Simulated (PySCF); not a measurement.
# SiNH4 (SMILES [NH][SiH3]): USVWN5/STO-3G

What is the energy change on altering one bond length of SiNH4 at USVWN5/STO-3G? 

Program for the calculation: PySCF 2.14.0.

8 further runs of the same task are left out: 8 set aside as unsound or not needed.

### Step 1. The system as given

SiNH4 has 6 atoms, charge 0, and is taken as a doublet. SMILES: `[NH][SiH3]`. The shape is that of a PBE0-D4/def2-TZVP optimisation.

Bond lengths: N1–Si2 1.753 Å, N1–H3 1.023 Å, Si2–H4 1.491 Å, Si2–H5 1.491 Å, Si2–H6 1.481 Å. Angles: N1–Si2–H4 110.8°, N1–Si2–H5 109.1°, N1–Si2–H6 109.3°, Si2–N1–H3 111.9°, H4–Si2–H5 108.6°, H4–Si2–H6 109.5°, H5–Si2–H6 109.5°.

### Step 2. A single-point energy at USVWN5/STO-3G

Input file input.xyz:

```xyz
6
H4NSi
N      0.592100    -0.835200     0.909500
Si    -0.203700     0.347600    -0.110000
H      0.922800    -1.640700     0.372700
H     -1.310600    -0.282300    -0.885500
H      0.789500     0.911800    -1.068900
H     -0.748100     1.434800     0.736200
```

Input file run.py:

```python
from pyscf import gto, dft

mol = gto.M(
    atom='input.xyz',
    charge=0,
    max_memory=1860,
    spin=1,
    verbose=3,
    basis='sto-3g',
)

calc0 = dft.UKS(mol)
calc0.xc = 'svwn'
calc0.grids.level = 5
calc0.conv_tol = 1e-10
calc0.kernel()
if not calc0.converged:
    calc0 = calc0.newton().run(calc0.mo_coeff, calc0.mo_occ)

energy = calc0.e_tot
print('Final energy', energy)
```

The run is started by

```sh
$ OMP_NUM_THREADS=1 python run.py
```

Output:

```text
converged SCF energy = -340.784383845345  <S^2> = 0.75223519  2S+1 = 2.0022339
Final energy -340.7843838453452
```

Wall time 2.5 s (1 thread of Intel Xeon Platinum 8375C at 2.90GHz (Ice Lake), shared host); peak memory 0.14 GiB.

### Step 3. The distorted shape at the same level

Input file job.py:

```python
from pyscf import gto, dft

mol = gto.M(
    atom='''
N    1.920353  -0.079336   1.840081
Si   1.124553   1.103464   0.820581
H    2.251053  -0.884836   1.303281
H   -1.310600  -0.282300  -0.885500
H    2.117753   1.667664  -0.138319
H    0.580153   2.190664   1.666781
''',
    spin=1,
    charge=0,
    verbose=4,
    basis='sto-3g',
    max_memory=1860,
)

mf = dft.UKS(mol)
mf.xc = 'svwn'
mf.conv_tol = 1e-10
mf.grids.level = 5
mf.kernel()
if not mf.converged:
    mf = mf.newton().run(mf.mo_coeff, mf.mo_occ)

e_tot = mf.e_tot
print('E = %.10f Eh' % e_tot)
```

The run is started by

```sh
$ OMP_NUM_THREADS=1 python job.py
```

Output:

```text
PySCF version 2.14.0

[INPUT] num. atoms = 6
[INPUT] num. electrons = 25
[INPUT] charge = 0
[INPUT] spin (= nelec alpha-beta = 2S) = 1
[INPUT] symmetry False subgroup None
[INPUT] Mole.unit = angstrom
[INPUT] Symbol           X                Y                Z      unit          X                Y                Z       unit  Magmom
[INPUT]  1 N      1.920353000000  -0.079336000000   1.840081000000 AA    3.628941232487  -0.149923311818   3.477249137016 Bohr   0.0
[INPUT]  2 Si     1.124553000000   1.103464000000   0.820581000000 AA    2.125097182558   2.085244748317   1.550673353022 Bohr   0.0
[INPUT]  3 H      2.251053000000  -0.884836000000   1.303281000000 AA    4.253873661881  -1.672097705156   2.462844153349 Bohr   0.0
[INPUT]  4 H     -1.310600000000  -0.282300000000  -0.885500000000 AA   -2.476675058855  -0.533469684965  -1.673352483302 Bohr   0.0
[INPUT]  5 H      2.117753000000   1.667664000000  -0.138319000000 AA    4.001973169476   3.151428227797  -0.261385027824 Bohr   0.0
[INPUT]  6 H      0.580153000000   2.190664000000   1.666781000000 AA    1.096330280345   4.139754990944   3.149759599629 Bohr   0.0

nuclear repulsion = 53.2239940162859
number of shells = 12
number of NR pGTOs = 54
number of NR cGTOs = 18
basis = sto-3g
ecp = {}

******** <class 'pyscf.dft.uks.UKS'> ********
method = UKS
initial guess = minao
damping factor = 0
level_shift factor = 0
DIIS = <class 'pyscf.scf.diis.CDIIS'>
diis_start_cycle = 1
diis_space = 8
diis_damp = 0
SCF conv_tol = 1e-10
SCF conv_tol_grad = None
SCF max_cycles = 50
direct_scf = True
direct_scf_tol = 1e-13
number electrons alpha = 13  beta = 12
XC library pyscf.dft.libxc version 7.0.0
    S. Lehtola, C. Steigemann, M. J.T. Oliveira, and M. A.L. Marques.,  SoftwareX 7, 1–5 (2018)
XC functionals = svwn
    P. A. M. Dirac.,  Math. Proc. Cambridge Philos. Soc. 26, 376 (1930)
    F. Bloch.,  Z. Phys. 57, 545 (1929)
    S. H. Vosko, L. Wilk, and M. Nusair.,  Can. J. Phys. 58, 1200 (1980)
radial grids:
    Treutler-Ahlrichs [JCP 102, 346 (1995); DOI:10.1063/1.469408] (M4) radial grids

becke partition: Becke, JCP 88, 2547 (1988); DOI:10.1063/1.454033
pruning grids: <function nwchem_prune>
grids dens level: 5
symmetrized grids: False
atomic radii adjust function: <function treutler_atomic_radii_adjust>
small_rho_cutoff = 0
Set gradient conv threshold to 1e-05
tot grids = 179832
init E= -340.378585622877
[... the frontier-level lines of each cycle are left out ...]

cycle= 1 E= -340.308670428562  delta_E= 0.0699  |g|= 0.57  |ddm|= 2.03
cycle= 2 E= -336.505041756801  delta_E=  3.8  |g|= 1.75  |ddm|= 3.86
cycle= 3 E= -340.600025195496  delta_E= -4.09  |g|= 0.121  |ddm|= 3.52
cycle= 4 E= -340.612650827923  delta_E= -0.0126  |g|= 0.0615  |ddm|= 0.46
cycle= 5 E= -340.615295961836  delta_E= -0.00265  |g|= 0.0423  |ddm|= 0.24
cycle= 6 E= -340.616881595274  delta_E= -0.00159  |g|= 0.00514  |ddm|= 0.123
cycle= 7 E= -340.616913365047  delta_E= -3.18e-05  |g|= 0.0061  |ddm|= 0.0559
cycle= 8 E= -340.616968431085  delta_E= -5.51e-05  |g|= 0.00319  |ddm|= 0.0264
cycle= 9 E= -340.616994798736  delta_E= -2.64e-05  |g|= 0.000842  |ddm|= 0.0229
cycle= 10 E= -340.617024702923  delta_E= -2.99e-05  |g|= 0.000752  |ddm|= 0.0636
cycle= 11 E= -340.617026461797  delta_E= -1.76e-06  |g|= 0.000322  |ddm|= 0.0199
cycle= 12 E= -340.617026638021  delta_E= -1.76e-07  |g|= 3.96e-05  |ddm|= 0.00383
cycle= 13 E= -340.617026639586  delta_E= -1.56e-09  |g|= 2.23e-05  |ddm|= 0.000187
cycle= 14 E= -340.617026640036  delta_E= -4.5e-10  |g|= 3.33e-06  |ddm|= 9.9e-05
cycle= 15 E= -340.61702664005  delta_E= -1.45e-11  |g|= 3.72e-07  |ddm|= 1.41e-05
Extra cycle  E= -340.617026640052  delta_E= -1.25e-12  |g|= 3.75e-07  |ddm|= 6.34e-06
converged SCF energy = -340.617026640052  <S^2> = 0.7933404  2S+1 = 2.0428807
E = -340.6170266401 Eh
```

It took 3.3 s on 1 thread of Intel Xeon Platinum 8375C at 2.90GHz (Ice Lake), shared host; peak memory 0.14 GiB.

### Step 4. What came out

Level: USVWN5/STO-3G.

| quantity | value |
| --- | --- |
| first shape: total energy | -340.78438 Eh |
| first shape: dipole moment | 1.61 D |
| first shape: HOMO energy (highest over α and β) | -2.20 eV |
| first shape: LUMO energy (lowest over α and β) | -1.00 eV |
| first shape: ⟨S²⟩ | 0.752 |
| distorted shape: total energy | -340.61703 Eh |
| distorted shape: dipole moment | 2.13 D |
| distorted shape: HOMO energy (highest over α and β) | -1.60 eV |
| distorted shape: LUMO energy (lowest over α and β) | -0.37 eV |
| distorted shape: ⟨S²⟩ | 0.793 |
| energy change with the Si2–H4 bond stretched from 1.491 to 3.280 Å | 4.554 eV |

In words: With the Si2–H4 bond stretched from 1.491 to 3.280 Å the energy rises by 4.55 eV (105 kcal/mol). The first shape isn't relaxed at this level, so the change isn't measured from a minimum. The minimal basis adds a large error of its own. Mulliken charges (distorted shape) run from -0.42 on N1 to +0.43 on Si2; they depend strongly on the basis.
